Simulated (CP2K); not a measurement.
# C4H6 (1-butyne): PBE/DZVP-MOLOPT-SR-GTH (core potential)

What is the vertical ionisation energy of C4H6 (1-butyne) at PBE/DZVP-MOLOPT-SR-GTH (core potential)? 

Program for the calculation: CP2K 2026.2.

1 further run of the same task is left out (set aside as unsound or not needed).

**What was measured.**

NIST CCCBDB quotes, for the gas: dipole moment 0.78 D.

How close the calculation comes is told below.

## 1. Starting point

C4H6: 10 atoms, total charge 0, spin state singlet. SMILES: `C#CCC`. Geometry: relaxed at PBE0-D4/def2-TZVP.

Bond lengths: C1–C2 1.201 Å, C2–C3 1.453 Å, C3–C4 1.526 Å, C1–H5 1.064 Å, C3–H6 1.095 Å, C3–H7 1.095 Å, C4–H8 1.092 Å, C4–H9 1.091 Å, C4–H10 1.091 Å. Some angles: C1–C2–C3 178.8°, C2–C3–C4 112.8°, C2–C1–H5 179.7°, C2–C3–H6 108.8°, C2–C3–H7 108.8°, C4–C3–H6 110.0°, C4–C3–H7 110.0°, C3–C4–H8 110.4°, C3–C4–H9 110.8°, C3–C4–H10 110.8°.

## 2. The energy at PBE/DZVP-MOLOPT-SR-GTH (core potential)

Contents of gas.inp:

```
&GLOBAL
 PROJECT gas
 RUN_TYPE ENERGY
 PRINT_LEVEL MEDIUM
&END

&FORCE_EVAL
 METHOD QUICKSTEP
 &DFT
  BASIS_SET_FILE_NAME BASIS_MOLOPT
  POTENTIAL_FILE_NAME GTH_POTENTIALS
  &QS
   METHOD GPW
   EPS_DEFAULT 1.0E-10
  &END
  &MGRID
   CUTOFF 400
   REL_CUTOFF 50
   NGRIDS 4
  &END
  &POISSON
   PERIODIC NONE
   POISSON_SOLVER MULTIPOLE
  &END
  &SCF
   SCF_GUESS ATOMIC
   EPS_SCF 1.0E-06
   MAX_SCF 30
   &OT
    MINIMIZER DIIS
    PRECONDITIONER FULL_ALL
   &END
   &OUTER_SCF
    EPS_SCF 1.0E-06
    MAX_SCF 5
   &END
  &END
  &XC
   &XC_FUNCTIONAL PBE
   &END
  &END
  &PRINT
   &MOMENTS
    PERIODIC F
    REFERENCE COM
    MAX_MOMENT 1
   &END
   &MO_CUBES
    NLUMO 5
    NHOMO -1
    WRITE_CUBE F
   &END
   &HIRSHFELD OFF
   &END
  &END
 &END
 &SUBSYS
  &CELL
   ABC 9.7 11.1 10.5
   PERIODIC NONE
  &END
  &COORD
   C      4.073545     6.888665     4.050675
   C      4.725895     6.097825     4.675535
   C      5.489705     5.128775     5.443625
   C      4.607315     4.218595     6.293705
   H      3.500535     7.591865     3.494525
   H      6.092405     4.527745     4.754695
   H      6.199465     5.664415     6.082715
   H      5.220125     3.508135     6.852055
   H      4.020995     4.801865     7.005475
   H      3.912965     3.656665     5.667045
  &END
  &KIND C
   BASIS_SET DZVP-MOLOPT-SR-GTH-q4
   POTENTIAL GTH-PBE-q4
  &END
  &KIND H
   BASIS_SET DZVP-MOLOPT-SR-GTH-q1
   POTENTIAL GTH-PBE-q1
  &END
 &END
&END
```

The run is started by

```bash
$ OMP_NUM_THREADS=1 cp2k.psmp gas.inp > gas.out
```

What it wrote:

```text
CP2K| version string:                                       CP2K version 2026.2
[...]
 GLOBAL| Method name                                                        CP2K
[...]
 GLOBAL| Run type                                                         ENERGY
[...]
 DFT| Spin restricted Kohn-Sham (RKS) calculation                            RKS
 DFT| Multiplicity                                                             1
[...]
 DFT| Charge                                                                   0
[...]
 FUNCTIONAL| PBE:
 QS| Method:                                                                 GPW
[...]
 QS| Density cutoff [a.u.]:                                                200.0
[...]
 QS| Relative density cutoff [a.u.]:                                        25.0
[...]
                             - Atoms:                                         10
[...]
                             - Spherical basis functions:                     82
[...]
 Number of electrons:                                                         22
[...]
     1 OT DIIS     0.15E+00    1.9     0.19478092       -23.2090701091 -2.32E+01
[...]
     4 OT DIIS     0.15E+00    2.0     0.00000028       -26.2446852913 -1.23E-10
  *** SCF run converged in     4 steps ***
[...]
  Overlap energy of the core charge distribution:               0.00001722940698
  Self energy of the core charge distribution:                -61.80287546027719
  Core Hamiltonian energy:                                     19.68894990512410
  Hartree energy:                                              24.94933252764544
  Exchange-correlation energy:                                 -9.08010949319022
  Total energy:                                               -26.24468529129089
[...]
                     Mulliken Population Analysis
 #  Atom  Element  Kind  Atomic population                           Net charge
       1     C        1          4.035565                             -0.035565
       2     C        1          3.950000                              0.050000
       3     C        1          4.237677                             -0.237677
       4     C        1          4.253434                             -0.253434
       5     H        2          0.981494                              0.018506
       6     H        2          0.902716                              0.097284
       7     H        2          0.902672                              0.097328
       8     H        2          0.912566                              0.087434
       9     H        2          0.911909                              0.088091
      10     H        2          0.911967                              0.088033
 # Total charge                             22.000000                 -0.000000
[...]
  Dipole moment [Debye]
    X=  0.2928822E+00 Y= -0.5867796E+00 Z=  0.4798656E+00  Total=      0.8126261
[...]
 HOMO - LUMO gap [eV] :    6.865022
 ENERGY| Total FORCE_EVAL ( QS ) energy [hartree]            -26.244685291290892
[...]
```

Wall time 73 s (1 thread of Arm Neoverse N1, shared host); peak memory 0.84 GiB.

## 3. The doublet cation at the same level

Contents of molecule.xyz:

```xyz
10

C     -0.710750     1.680210    -1.381330
C     -0.058400     0.889370    -0.756470
C      0.705410    -0.079680     0.011620
C     -0.176980    -0.989860     0.861700
H     -1.283760     2.383410    -1.937480
H      1.308110    -0.680710    -0.677310
H      1.415170     0.455960     0.650710
H      0.435830    -1.700320     1.420050
H     -0.763300    -0.406590     1.573470
H     -0.871330    -1.551790     0.235040
```

Contents of job.inp:

```
&GLOBAL
 PROJECT_NAME job
 RUN_TYPE ENERGY
 PRINT_LEVEL MEDIUM
&END

&FORCE_EVAL
 METHOD QUICKSTEP
 &DFT
  BASIS_SET_FILE_NAME BASIS_MOLOPT
  POTENTIAL_FILE_NAME GTH_POTENTIALS
  CHARGE 1
  MULTIPLICITY 2
  LSD T
  &QS
   METHOD GPW
   EPS_DEFAULT 1.0E-10
  &END
  &MGRID
   CUTOFF 400
   REL_CUTOFF 50
   NGRIDS 4
  &END
  &POISSON
   PERIODIC NONE
   POISSON_SOLVER MULTIPOLE
  &END
  &SCF
   SCF_GUESS ATOMIC
   EPS_SCF 1.0E-06
   MAX_SCF 30
   &OT
    MINIMIZER DIIS
    PRECONDITIONER FULL_ALL
   &END
   &OUTER_SCF
    EPS_SCF 1.0E-06
    MAX_SCF 5
   &END
  &END
  &XC
   &XC_FUNCTIONAL PBE
   &END
  &END
  &PRINT
   &MOMENTS
    PERIODIC F
    REFERENCE COM
    MAX_MOMENT 1
   &END
   &MO_CUBES
    NLUMO 3
    NHOMO -1
    WRITE_CUBE F
   &END
   &HIRSHFELD OFF
   &END
  &END
 &END
 &SUBSYS
  &CELL
   ABC 9.7 11.1 10.5
   PERIODIC NONE
  &END
  &TOPOLOGY
   COORD_FILE_NAME molecule.xyz
   COORD_FILE_FORMAT XYZ
   &CENTER_COORDINATES
   &END
  &END
  &KIND C
   BASIS_SET DZVP-MOLOPT-SR-GTH-q4
   POTENTIAL GTH-PBE-q4
  &END
  &KIND H
   BASIS_SET DZVP-MOLOPT-SR-GTH-q1
   POTENTIAL GTH-PBE-q1
  &END
 &END
&END
```

The run is started by

```bash
$ OMP_NUM_THREADS=1 cp2k.psmp -i job.inp -o job.out
```

What it wrote (excerpt; [...] marks lines left out):

```text
CP2K| version string:                                       CP2K version 2026.2
[...]
 GLOBAL| Method name                                                        CP2K
[...]
 GLOBAL| Run type                                                         ENERGY
[...]
 DFT| Spin unrestricted (spin-polarized) Kohn-Sham calculation               UKS
 DFT| Multiplicity                                                             2
[...]
 DFT| Charge                                                                   1
[...]
 FUNCTIONAL| PBE:
 QS| Method:                                                                 GPW
[...]
 QS| Density cutoff [a.u.]:                                                200.0
[...]
 QS| Relative density cutoff [a.u.]:                                        25.0
[...]
                             - Atoms:                                         10
[...]
                             - Spherical basis functions:                     82
[...]
 Number of electrons:                                                         11
[...]
     1 OT DIIS     0.15E+00    3.3     0.10530468       -23.1904796433 -2.32E+01
[...]
    25 OT DIIS     0.15E+00    3.6     0.00000071       -25.8823895493 -8.24E-09
  *** SCF run converged in    25 steps ***
[...]
  Overlap energy of the core charge distribution:               0.00001722940698
  Self energy of the core charge distribution:                -61.80287546027719
  Core Hamiltonian energy:                                     19.33517556984908
  Hartree energy:                                              25.32143736737484
  Exchange-correlation energy:                                 -8.73614425569623
  Total energy:                                               -25.88238954934251
[...]
                     Mulliken Population Analysis
 #  Atom  Element  Kind  Atomic population (alpha,beta) Net charge  Spin moment
       1     C        1         2.115452     1.623435     0.261113     0.492017
       2     C        1         1.991768     1.722503     0.285729     0.269265
       3     C        1         2.086882     2.033811    -0.120693     0.053071
       4     C        1         2.092786     2.066334    -0.159120     0.026452
[...]
  Dipole moment [Debye]
    X= -0.9096443E-01 Y=  0.1232814E+01 Z= -0.1043646E+01  Total=      1.6178078
[...]
 HOMO - LUMO gap [eV] :    0.491490
 ENERGY| Total FORCE_EVAL ( QS ) energy [hartree]            -25.882389549342513
[...]
```

Run time: 5.3 min. Hardware: 1 thread of Arm Neoverse N1, shared host; peak memory 1.1 GiB.

## 4. Results

At PBE/DZVP-MOLOPT-SR-GTH (core potential):

| quantity | value |
| --- | --- |
| singlet C4H6: total energy | -26.24469 Eh |
| singlet C4H6: dipole moment | 0.81 D |
| singlet C4H6: HOMO energy | -6.23 eV |
| singlet C4H6: LUMO energy | 0.64 eV |
| singlet C4H6: HOMO–LUMO gap | 6.87 eV |
| doublet cation: total energy | -25.88239 Eh |
| doublet cation: HOMO energy (highest over α and β) | -13.79 eV |
| doublet cation: LUMO energy (lowest over α and β) | -13.30 eV |
| doublet cation: ⟨S²⟩ | 0.752 |
| vertical ionisation energy (to the doublet cation) | 9.859 eV |

**Reading.** Removing an electron at fixed nuclei costs 9.86 eV (227 kcal/mol). −ε(HOMO) before ionisation, 6.23 eV, is 3.63 eV below this ionisation energy. At PBE/DZVP-MOLOPT-SR-GTH: The measured dipole moment is 0.78 D (NIST CCCBDB); the computed value is 0.03 D (4 %) too high.
